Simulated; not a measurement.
## Property card for Ga$_{2}$O$_{3}$

Ga$_{2}$O$_{3}$:
```xyz
10
Lattice="6.1279 1.5196 0.0000 -6.1279 1.5196 0.0000 -1.3864 0.0000 5.6403" Properties=species:S:1:pos:R:3 pbc="T T T"
Ga     4.0409     1.5196     3.9777
Ga    -5.4272     1.5196     1.6626
Ga     0.8163     1.5196     4.5938
Ga    -2.2026     1.5196     1.0466
O      2.7051     1.5196     5.2821
O     -4.0915     1.5196     0.3582
O      3.5733     1.5196     2.2046
O     -4.9597     1.5196     3.4357
O     -1.0938     1.5196     4.2654
O     -0.2925     1.5196     1.3750
```

Space group C2/m (No. 12); conventional cell a = 12.2558 Å, b = 3.0391 Å, c = 5.8082 Å, α = γ = 90.00°, β = 103.81°.

Method: the unnamed program at the r²SCAN level (PAW). The cell and atoms are relaxed at this level. Other levels are named where they apply.

### Cell and energy

| Item | Result |
|---|---|
| Volume per atom | 10.50 Å³ |
| Density | 5.93 g/cm³ |
| Formation energy from the elements (no fitted shifts) | -2063 meV/atom |

### Electronic structure

| Item | Value |
|---|---|
| Band gap | 3.02 eV (indirect) |
| Valence-band maximum | on the M2–D line, 19 % of the way from M2 (k = 0.448, 0.458, -0.500 in fractions of the reciprocal vectors) |
| Conduction-band minimum | at Γ |
| Smallest direct gap on the standard path | 3.05 eV |
| Electron effective mass | 0.26 mₑ (isotropic) |
| Electron effective mass with spin–orbit coupling | 0.26 mₑ (isotropic) |
| Hole effective mass | 3.1, 3.7, 4.6 mₑ (principal values) |
| Hole effective mass with spin–orbit coupling | 3.1, 3.7, 4.6 mₑ (principal values) |
| HSE06 gap on the r²SCAN cell | 4.18 eV |
| Gap with spin–orbit coupling | 3.02 eV |

### Mechanics

| Item | Value |
|---|---|
| Bulk modulus (Birch–Murnaghan fit) | 178 GPa |
| Pressure derivative B′ | 3.1 |
| Elastic constants (relaxed ions, GPa) | C11 = 245, C22 = 355, C33 = 356, C12 = 126, C13 = 138, C23 = 84.1, C44 = 55.1, C55 = 74.4, C66 = 99.2, C15 = -19.1, C25 = 13.4, C35 = 9.0, C46 = 19.1 |
| Mechanical stability | stable (all eigenvalues of C positive) |
| Hill bulk and shear moduli | 183 and 79.8 GPa |
| Young's modulus | 209 GPa |
| Poisson's ratio | 0.31 |
| Debye temperature from the elastic constants | 558 K |

### Dielectric response

| Item | Value |
|---|---|
| Electronic dielectric constant ε∞ (DFPT) | 3.70 (xx), 3.82 (yy), 3.80 (zz) |
| Static dielectric constant ε0 (ions relaxed, cell fixed) | 10.2 (xx), 10.4 (yy), 12.2 (zz) |
| Born charges (a third of the trace) | Ga +2.90 to +3.28, O -2.17 to -1.98 e |

### Phonons

| Item | Result |
|---|---|
| Highest zone-centre frequency (without LO–TO term) | 761 cm⁻¹ |
| Zone-centre stability | no imaginary mode at Γ |

### Charges

| Item | Result |
|---|---|
| Bader charges | Ga +1.95 to +2.02, O -1.33 to -1.32 e |

Measured values beside these (the calculation is for a static lattice, so differences also hold thermal and zero-point effects unless the basis says static lattice):

| quantity | measured | r²SCAN | basis and source |
|---|---|---|---|
| gap (eV) | 4.85 | 3.02 (3.02 with spin–orbit coupling); HSE06 4.18 | ARPES, indirect, as cited; room temperature; as given in Kelsey A. Mengle, Guangsha Shi, Dylan Bayerl et al., Applied Physics Letters (2016), arXiv:1902.02681 |

Symmetry was held in the r²SCAN relaxation. The references are the lowest solids computed at this level, not always the standard phases (solids in place of the gases). Scalar-relativistic: spin–orbit coupling is off unless named, which matters more the heavier the elements.

Potentials: the later of the program's two PAW sets.
